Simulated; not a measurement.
# SiH₄ (singlet): one geometry, many settings at distance H1–H2 along a hydrogen transfer = 1.023 Å

What do other methods and options give for SiH₄ (singlet) at this geometry, and how long do they take?

Program: an electronic-structure code, Gaussian basis. Level of theory: the settings change from run to run. These are calculated values, not measurements.

14 further runs of the same task are left out: 4 that didn't finish, 10 set aside as unsound or not needed.

## Step 1: What is computed

The geometry derives from fragments relaxed apart (PBE0/def2-TZVP) and kept rigid, so it is no stationary point. A hydrogen atom is moved between rigid fragments.

5 atoms, charge 0, spin multiplicity 1.

Atoms are counted from 1 here; the program's logs count them from 0.

Bond lengths: Si3–H4 1.526 Å, Si3–H5 1.526 Å. Angles: H4–Si3–H5 91.2°.

## Step 2: CASSCF(8,5)/6-31G

File in.yaml:

```yaml
crystal:
  periodic: [false, false, false]
  atoms:
    - {symbol: H, position_ang: [-2.726650, 0.054876, 0.000000]}
    - {symbol: H, position_ang: [-1.703650, 0.054876, 0.000000]}
    - {symbol: Si, position_ang: [0.107350, 0.054876, 0.000000]}
    - {symbol: H, position_ang: [0.719531, -0.819409, 1.090012]}
    - {symbol: H, position_ang: [0.719531, -0.819409, -1.090012]}
basis:
  gaussian: {orbitals: 6-31G}
correlation: {active_space: {window: {electrons: 8, orbitals: 5}, states: [{multiplicity: 1, weights: [0.5, 1]}, {multiplicity: 3, weights: [1]}], root: 0}}
accuracy: high
scf: {lower_state_search: off}
```

Run with:

```bash
> dft run in.yaml --threads 1 --pin off --events-out ev --progress --plain --max-ram 2393MiB
```

Log:

```text
Functional definition: HF
  name "HF"
  cite "Fock, Z. Phys. 61, 126 (1930) doi:10.1007/BF01340294"
  parent pbe
  exchange = exact_x
  correlation = 0
these checks for a lower state are left out or cut short: stability, starts, cluster_reference, orbital_swaps, neighbouring_geometries, increment
464 factors; integrals over basis functions are off by at most 4.2e-9 eV
mean field evaluation 1: about -7919.2425 eV, gradient 7.1e0 eV
mean field evaluation 2: about -7919.2435 eV, gradient 7.1e0 eV
mean field evaluation 4: about -7919.5811 eV, gradient 3.6e-1 eV
mean field evaluation 8: about -7919.5823 eV, gradient 6.2e-7 eV
mean field -7919.58230733 eV, -291.0392817085 hartree, gradient 1.2e-8 eV, S^2 0.000000; 0 other end points of the search recorded, 0 dependent functions left out
reference -7919.58230733 eV, -291.0392817085 hartree; 9, 9 occupied and 12, 12 virtual orbitals, 464 factors
state -7919.89026715 eV, -291.0505990232 hartree
state -7917.17093115 eV, -290.9506652684 hartree
state -7919.15446425 eV, -291.0235587655 hartree
Total energy: -7919.89026715 eV, -291.0505990232 hartree
Checks for a lower state left out: stability, starts, cluster_reference, orbital_swaps, neighbouring_geometries, increment
```

Run time: 0.18 s. Hardware: 1 thread of Intel Xeon 6975P-C, shared host.

From the report: 25 determinants; active occupations (of the averaged states) 2.00, 2.00, 1.99, 1.21, 0.80.

## Step 3: CCSD(T) on RHF/6-31G

Changes to in.yaml since step 2:

```diff
@@ -10,4 +10,5 @@
   gaussian: {orbitals: 6-31G}
-correlation: {active_space: {window: {electrons: 8, orbitals: 5}, states: [{multiplicity: 1, weights: [0.5, 1]}, {multiplicity: 3, weights: [1]}], root: 0}}
-accuracy: high
-scf: {lower_state_search: off}
+magnetization: {spin_polarized: false}
+correlation: {method: ccsd_t, electrons: valence}
+scf: {omitted_lower_state_checks: [cluster_reference]}
+output: {forces: true}
```

Launched as before.

Log (excerpt; [...] marks lines left out):

```text
Functional definition: HF
  name "HF"
  cite "Fock, Z. Phys. 61, 126 (1930) doi:10.1007/BF01340294"
  parent pbe
[...]
268 factors; integrals over basis functions are off by at most 6.5e-4 eV
[...]
mean field -7919.58225258 eV, -291.0392796966 hartree, gradient 2.9e-6 eV, S^2 0.000000; 0 other end points of the search recorded, 0 dependent functions left out; unrestricted orbitals would lower it
5 core orbitals not correlated: weight in the atoms' cores, before any rotation towards them, 1.000 or more for the frozen orbitals, at most 0.000 for the correlated occupied ones
reference -7919.58225258 eV, -291.0392796966 hartree; 4, 4 occupied and 12, 12 virtual orbitals, 268 factors
second order -1.90702766 eV of doubles, -0.00000000 eV of singles
cycle   1  -2.42375209 eV  change   -5.2e-1 eV  update   7.6e-2
[...]
cycle  12  -2.80393841 eV  change   -1.0e-6 eV  update   2.7e-6
perturbative correction -0.04084490 eV, -0.0015010223 hartree
[...]
Total energy: -7922.42703589 eV, -291.1438235550 hartree
Atom 0 at    -2.726650     0.054876     0.000000 Å, force     2.387251    -0.374751     0.000000 eV/Å
Atom 1 at    -1.703650     0.054876     0.000000 Å, force    -3.137443     0.301158    -0.000000 eV/Å
Atom 2 at     0.107350     0.054876     0.000000 Å, force     0.859956     0.760781     0.000000 eV/Å
Atom 3 at     0.719531    -0.819409     1.090012 Å, force    -0.054882    -0.343594     0.602579 eV/Å
Atom 4 at     0.719531    -0.819409    -1.090012 Å, force    -0.054882    -0.343594    -0.602579 eV/Å
Dipole moment:    -0.007406    -0.062528     0.000000 e Å
Checks for a lower state left out: cluster_reference
```

Run time: 0.36 s. Hardware: 1 thread of Intel Xeon 6975P-C, shared host.

From the report: correlation -2.8448 eV; T1 0.018; largest double amplitude 0.19.

## Step 4: BCCD(T) on RHF/cc-pVDZ

Changes to in.yaml since step 3:

```diff
@@ -9,6 +9,5 @@
 basis:
-  gaussian: {orbitals: 6-31G}
+  gaussian: {orbitals: cc-pVDZ, point_charges: [{charge: 1.00, position_ang: [4.393, -0.811, -0.432]}]}
 magnetization: {spin_polarized: false}
-correlation: {method: ccsd_t, electrons: valence}
-scf: {omitted_lower_state_checks: [cluster_reference]}
+correlation: {method: bccd_t, electrons: outside_noble_gas}
 output: {forces: true}
```

Launched as before.

Log (excerpt; [...] marks lines left out):

```text
Functional definition: HF
  name "HF"
  cite "Fock, Z. Phys. 61, 126 (1930) doi:10.1007/BF01340294"
  parent pbe
[...]
357 factors; integrals over basis functions are off by at most 1.4e-3 eV
[...]
mean field -7921.09490457 eV, -291.0948686319 hartree, gradient 8.2e-7 eV, S^2 0.000000; 0 other end points of the search recorded, 0 dependent functions left out; unrestricted orbitals would lower it
[...]
5 core orbitals not correlated: weight in the atoms' cores, before any rotation towards them, 1.000 or more for the frozen orbitals, at most 0.000 for the correlated occupied ones
reference -7921.09490457 eV, -291.0948686319 hartree; 4, 4 occupied and 29, 29 virtual orbitals, 357 factors
second order -3.46266018 eV of doubles, -0.00000000 eV of singles
cycle   1  -4.17349907 eV  change   -7.1e-1 eV  update   7.7e-2
[...]
cycle  13  -4.52616749 eV  change    4.6e-6 eV  update   2.2e-6
perturbative correction -0.11954809 eV, -0.0043933113 hartree
[...]
Total energy: -7925.74062015 eV, -291.2655955305 hartree
Atom 0 at    -2.726650     0.054876     0.000000 Å, force     2.677950    -0.334994     0.002752 eV/Å
Atom 1 at    -1.703650     0.054876     0.000000 Å, force    -3.156120     0.182449    -0.006672 eV/Å
Atom 2 at     0.107350     0.054876     0.000000 Å, force     0.706304     0.536052     0.065938 eV/Å
Atom 3 at     0.719531    -0.819409     1.090012 Å, force    -0.127440    -0.151698     0.191589 eV/Å
Atom 4 at     0.719531    -0.819409    -1.090012 Å, force    -0.050354    -0.181406    -0.245823 eV/Å
Dipole moment:    -0.338422     0.052619     0.026467 e Å
```

It took 0.63 s on 1 thread of Intel Xeon 6975P-C, shared host.

From the report: correlation -4.6457 eV; largest double amplitude 0.16.

## Step 5: BCCD(T)/def2-SVPD

Changes to in.yaml since step 4:

```diff
@@ -9,5 +9,7 @@
 basis:
-  gaussian: {orbitals: cc-pVDZ, point_charges: [{charge: 1.00, position_ang: [4.393, -0.811, -0.432]}]}
-magnetization: {spin_polarized: false}
+  gaussian: {orbitals: def2-SVPD}
+magnetization: {spin_polarized: true, initial_magnetization: 0}
+hamiltonian: {xc: {name: r2SCAN}}
 correlation: {method: bccd_t, electrons: outside_noble_gas}
+scf: {lower_state_search: full}
 output: {forces: true}
```

The command is unchanged.

Log (excerpt; [...] marks lines left out):

```text
Functional definition: r2SCAN
  name "r2SCAN"
  cite "Furness, Kaplan, Ning, Perdew & Sun, J. Phys. Chem. Lett. 11, 8208 (2020) doi:10.1021/acs.jpclett.0c02405"
  cite "Furness, Kaplan, Ning, Perdew & Sun, J. Phys. Chem. Lett. 11, 9248 (2020) doi:10.1021/acs.jpclett.0c03077"
  parent r2scan
[...]
548 factors; integrals over basis functions are off by at most 1.1e-3 eV
[...]
mean field -7935.48891687 eV, -291.6238388273 hartree, gradient 2.8e-6 eV, S^2 0.330542; 5 other end points of the search recorded, 0 dependent functions left out
5 core orbitals not correlated: weight in the atoms' cores, before any rotation towards them, 1.000 or more for the frozen orbitals, at most 0.000 for the correlated occupied ones
reference -7918.53190506 eV, -291.0006801372 hartree; 4, 4 occupied and 47, 47 virtual orbitals, 548 factors
second order -3.55632875 eV of doubles, -0.18952358 eV of singles
cycle   1  -4.31309320 eV  change   -5.7e-1 eV  update   6.5e-2
[...]
cycle  24  -4.70734988 eV  change   -1.2e-7 eV  update   3.5e-7
perturbative correction -0.13985374 eV, -0.0051395301 hartree
[...]
Total energy: -7923.37910867 eV, -291.1788115845 hartree
Atom 0 at    -2.726650     0.054876     0.000000 Å, force     2.482960    -0.373424     0.000000 eV/Å
Atom 1 at    -1.703650     0.054876     0.000000 Å, force    -3.018353     0.297956     0.000000 eV/Å
Atom 2 at     0.107350     0.054876     0.000000 Å, force     1.143931     0.053662     0.000000 eV/Å
Atom 3 at     0.719531    -0.819409     1.090012 Å, force    -0.304269     0.010903     0.101832 eV/Å
Atom 4 at     0.719531    -0.819409    -1.090012 Å, force    -0.304269     0.010903    -0.101832 eV/Å
Dipole moment:    -0.027679     0.034995    -0.000000 e Å
```

It took 11 s on 1 thread of Intel Xeon 6975P-C, shared host; peak memory 0.33 GiB.

From the report: ⟨S²⟩ of the determinant 0.331 (pure singlet: 0.00); correlation -4.8472 eV; largest double amplitude 0.15.

## Step 6: All runs side by side

Where basis and cores are those of an earlier RCCSDTQ/6-31G run (-7922.4450 eV), and the state is the same kind, the miss against it is given.

```
                                         level         correlated  functions  energy (eV)  from RCCSDTQ (meV)    time
 CASSCF(8,5)/6-31G (lowest root of an average)                            21   -7919.8903                      0.18 s
                          CCSD(T) on RHF/6-31G            valence         21   -7922.4270                17.9  0.36 s
BCCD(T) on RHF/cc-pVDZ (beside a point charge)  outside noble gas         38   -7925.7406                      0.63 s
        BCCD(T)/def2-SVPD (on r2SCAN orbitals)  outside noble gas         56   -7923.3791                        11 s
```

## Step 7: What came out

```
quantity                                                  value
    runs                                                      4
quickest  CASSCF(8,5)/6-31G (lowest root of an average), 0.18 s
 slowest           BCCD(T)/def2-SVPD (on r2SCAN orbitals), 11 s
```

What this shows: Total energies in different bases, with other cores or another treatment of relativity can't be set against each other. BCCD(T)/def2-SVPD (on r2SCAN orbitals) took 61 times as long as CASSCF(8,5)/6-31G (lowest root of an average); the jobs differ in more than the method.
